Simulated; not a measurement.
# SeOCl2 (SeCl2O): a spread of methods and bases

How do the results and run time of SeOCl2 (SeCl2O) respond when the settings are drawn wide?

Computed with an electronic-structure code, Gaussian basis. Level: the settings change from run to run.

### 1 The geometry

An earlier B3LYP-D4/def2-SVP relaxation fixed the geometry.

4 atoms, charge 0, spin multiplicity 1.

Atoms are counted from 1 here; the program's logs count them from 0.

Bond lengths: Se1–O2 1.603 Å, Se1–Cl3 2.257 Å, Se1–Cl4 2.257 Å. Angles: O2–Se1–Cl3 106.7°, O2–Se1–Cl4 106.7°, Cl3–Se1–Cl4 97.4°.

### 2 r2SCAN0/STO-3G

This run has atoms shaken by 0.15 Å.

Contents of in.yaml:

```yaml
crystal:
  periodic: [false, false, false]
  atoms:
    - {symbol: Se, position_ang: [0.321113, 0.201577, 0.681880]}
    - {symbol: O, position_ang: [1.728232, 0.097414, -0.094490]}
    - {symbol: Cl, position_ang: [-1.001227, 1.847378, -0.172128]}
    - {symbol: Cl, position_ang: [-1.140961, -1.724503, -0.279227]}
basis:
  gaussian: {orbitals: STO-3G}
hamiltonian: {xc: {name: r2SCAN0}}
scf: {omitted_lower_state_checks: [starts]}
output: {forces: true}
```

On the command line:

```sh
> dft run in.yaml --threads 4 --pin off --events-out ev --progress --plain --max-ram 3916MiB
```

Output:

```text
Functional definition: r2SCAN0
  name "r2SCAN0"
  cite "Bursch, Neugebauer, Ehlert & Grimme, J. Chem. Phys. 156, 134105 (2022) doi:10.1063/5.0086040"
  cite "Furness, Kaplan, Ning, Perdew & Sun, J. Phys. Chem. Lett. 11, 8208 (2020) doi:10.1021/acs.jpclett.0c02405"
  cite "Furness, Kaplan, Ning, Perdew & Sun, J. Phys. Chem. Lett. 11, 9248 (2020) doi:10.1021/acs.jpclett.0c03077"
  parent r2scan
  parameter a = 0.25
  parameter k0 = 0.174
  parameter k1 = 0.065
  parameter a1 = 4.9479
  exchange = (1 - a)*r2scan_x(k0 = k0, k1 = k1, a1 = a1) + a*exact_x
  correlation = r2scan_c
these checks for a lower state are left out or cut short: starts
445 factors; integrals over basis functions are off by at most 1.8e-5 eV
mean field evaluation 1: about -91410.4388 eV, gradient 2.9e1 eV
mean field evaluation 2: about -91401.1658 eV, gradient 5.0e1 eV
mean field evaluation 4: about -91414.9383 eV, gradient 1.6e1 eV
mean field evaluation 8: about -91415.9872 eV, gradient 2.2e-1 eV
mean field -91415.98731859 eV, -3359.4755699765 hartree, gradient 4.5e-6 eV, S^2 0.000000; 0 other end points of the search recorded, 0 dependent functions left out
the calculation of the forces begins
reference -91415.98732118 eV, -3359.4755700715 hartree; 38, 38 occupied and 3, 3 virtual orbitals, 445 factors
Total energy: -91415.98732118 eV, -3359.4755700715 hartree
Atom 0 at     0.321113     0.201577     0.681880 Å, force    -3.192369    -1.872896     1.446686 eV/Å
Atom 1 at     1.728232     0.097414    -0.094490 Å, force     1.841092     0.056504    -1.664698 eV/Å
Atom 2 at    -1.001227     1.847378    -0.172128 Å, force     0.070952     0.251778    -0.424466 eV/Å
Atom 3 at    -1.140961    -1.724503    -0.279227 Å, force     1.280325     1.564614     0.642479 eV/Å
Dipole moment:     0.527567     0.236792     0.432826 e Å
Checks for a lower state left out: starts
```

Run time: 3 s. Hardware: 4 threads of Intel Xeon at 2.50GHz, shared host.

Largest force 3.974 eV/Å, dipole 3.47 D.

### 3 wB97/ANO-RCC-VTZP

Options: atoms shaken by 0.15 Å, the search for lower states set to full.

Contents of in.yaml:

```yaml
crystal:
  periodic: [false, false, false]
  atoms:
    - {symbol: Se, position_ang: [0.279008, 0.045853, 0.687185]}
    - {symbol: O, position_ang: [1.770267, -0.083088, 0.000425]}
    - {symbol: Cl, position_ang: [-0.645370, 1.558662, -0.261363]}
    - {symbol: Cl, position_ang: [-0.999570, -1.778230, -0.362417]}
basis:
  gaussian: {orbitals: ANO-RCC-VTZP}
hamiltonian: {xc: {name: wB97}}
scf: {lower_state_search: full}
```

Same command.

Output, cut to the lines that bear on the results:

```text
Functional definition: wB97
  name "wB97"
  cite "Chai & Head-Gordon, J. Chem. Phys. 128, 084106 (2008) doi:10.1063/1.2834918"
  cite "Becke, J. Chem. Phys. 107, 8554 (1997) doi:10.1063/1.475007"
[...]
  # The coefficients of nought are those of the uniform gas.
[...]
      + integral(e_c_pw_opposite_spin*poly(b97_u_opposite, 1, cos1, cos2, cos3, cos4))
1288 factors; their error is unknown
297 factors; integrals over basis functions are off by at most 3.7e-5 eV
[...]
mean field -93298.19726966 eV, -3428.6455098707 hartree, gradient 3.4e-5 eV, S^2 0.000000; 0 other end points of the search recorded, 0 dependent functions left out
reference -93298.19725488 eV, -3428.6455093275 hartree; 38, 38 occupied and 103, 103 virtual orbitals, 1288 factors
Total energy: -93298.19725488 eV, -3428.6455093275 hartree
Relativity: scalar
```

It took 14 s on 4 threads of Intel Xeon at 2.50GHz, shared host.

### 4 rPW86-PBE/cc-pVTZ-DK

This run has density fitting with def2-universal-jkfit, a point charge of 0.50 e beside it.

Contents of in.yaml:

```yaml
crystal:
  periodic: [false, false, false]
  atoms:
    - {symbol: Se, position_ang: [0.175470, 0.001544, 0.650926]}
    - {symbol: O, position_ang: [1.666449, -0.028511, 0.062895]}
    - {symbol: Cl, position_ang: [-0.891494, 1.709152, -0.368879]}
    - {symbol: Cl, position_ang: [-0.950415, -1.682195, -0.344942]}
basis:
  gaussian: {orbitals: cc-pVTZ-DK, fitting: {mean_field: def2-universal-jkfit}, point_charges: [{charge: 0.50, position_ang: [5.135, -0.530, 0.030]}]}
hamiltonian: {xc: {name: rPW86-PBE}}
scf: {omitted_lower_state_checks: [starts]}
```

Same command.

Output:

```text
Functional definition: rPW86-PBE
  name "rPW86-PBE"
  cite "Murray, Lee & Langreth, J. Chem. Theory Comput. 5, 2754 (2009) doi:10.1021/ct900365q"
  cite "Perdew, Burke & Ernzerhof, Phys. Rev. Lett. 77, 3865 (1996) doi:10.1103/PhysRevLett.77.3865"
  parent pbe
  exchange = rpw86_x
  correlation = pbe_c
these checks for a lower state are left out or cut short: starts
599 factors; integrals over basis functions are off by at most 6.7e-1 eV
mean field evaluation 1: about -93333.1823 eV, gradient 8.1e1 eV
mean field evaluation 2: about -93168.9589 eV, gradient 2.1e2 eV
mean field evaluation 4: about -93341.4436 eV, gradient 3.4e1 eV
mean field evaluation 8: about -93344.5530 eV, gradient 1.6e0 eV
mean field evaluation 16: about -93344.5582 eV, gradient 2.0e-4 eV
mean field -93344.55815501 eV, -3430.3492409825 hartree, gradient 2.0e-5 eV, S^2 0.000000; 0 other end points of the search recorded, 0 dependent functions left out
reference -93344.55823973 eV, -3430.3492440960 hartree; 38, 38 occupied and 103, 103 virtual orbitals, 599 factors
Total energy: -93344.55823973 eV, -3430.3492440960 hartree
Relativity: scalar
Checks for a lower state left out: starts
```

Run time: 5.5 s. Hardware: 4 threads of Intel Xeon at 2.50GHz, shared host.

### 5 B2GP-PLYP/def2-SVP

Set apart from the defaults: charge -1, multiplicity 2, atoms shaken by 0.03 Å, density fitting with def2-universal-jkfit.

Contents of in.yaml:

```yaml
crystal:
  periodic: [false, false, false]
  atoms:
    - {symbol: Se, position_ang: [0.160443, 0.000828, 0.667874]}
    - {symbol: O, position_ang: [1.604409, -0.012621, 0.028218]}
    - {symbol: Cl, position_ang: [-0.919237, 1.709172, -0.375729]}
    - {symbol: Cl, position_ang: [-0.970739, -1.679840, -0.350229]}
basis:
  gaussian: {orbitals: def2-SVP, fitting: {mean_field: def2-universal-jkfit}}
total_charge: -1
magnetization: {spin_polarized: true, initial_magnetization: 1}
hamiltonian: {xc: {name: B2GP-PLYP}}
```

Same command.

Output, cut to the lines that bear on the results:

```text
Functional definition: B2GP-PLYP
  name "B2GP-PLYP"
  cite "Karton, Tarnopolsky, Lamère, Schatz & Martin, J. Phys. Chem. A 112, 12868 (2008) doi:10.1021/jp801805p"
  cite "Becke, Phys. Rev. A 38, 3098 (1988) doi:10.1103/PhysRevA.38.3098"
  cite "Lee, Yang & Parr, Phys. Rev. B 37, 785 (1988) doi:10.1103/PhysRevB.37.785"
[...]
599 factors; integrals over basis functions are off by at most 9.5e-2 eV
[...]
mean field -92388.42487817 eV, -3395.2119911491 hartree, gradient 5.7e-7 eV, S^2 0.761246; 2 other end points of the search recorded, 0 dependent functions left out
20 core orbitals not correlated: weight in the atoms' cores, before any rotation towards them, 1.000 or more for the frozen orbitals, at most 0.000 for the correlated occupied ones
reference -92388.42496364 eV, -3395.2119942902 hartree; 19, 18 occupied and 43, 44 virtual orbitals, 599 factors
second order -21.99297462 eV of doubles, -0.00000000 eV of singles
Total energy: -92396.34243450 eV, -3395.5029559777 hartree
```

Run time: 13 s. Hardware: 4 threads of Intel Xeon at 2.50GHz, shared host.

⟨S²⟩ 0.761.

### 6 The runs in one table

```
               level  charge  multiplicity               geometry  functions  energy (eV)   time
      r2SCAN0/STO-3G       0             1                 shaken         41   -91415.987    3 s
   wB97/ANO-RCC-VTZP       0             1                 shaken        141   -93298.197   14 s
rPW86-PBE/cc-pVTZ-DK       0             1  relaxed, point charge        141   -93344.558  5.5 s
  B2GP-PLYP/def2-SVP      -1             2                 shaken         82   -92396.342   13 s
```

### 7 What came out

| quantity | value |
| --- | --- |
| runs | 4 |
| quickest | r2SCAN0/STO-3G, 3 s |
| slowest | wB97/ANO-RCC-VTZP, 14 s |

What this shows: The runs differ in state or geometry as well as level, so their energies can't be set against each other. wB97/ANO-RCC-VTZP took 4 times as long as r2SCAN0/STO-3G. The jobs differ in tasks and options as well as level.
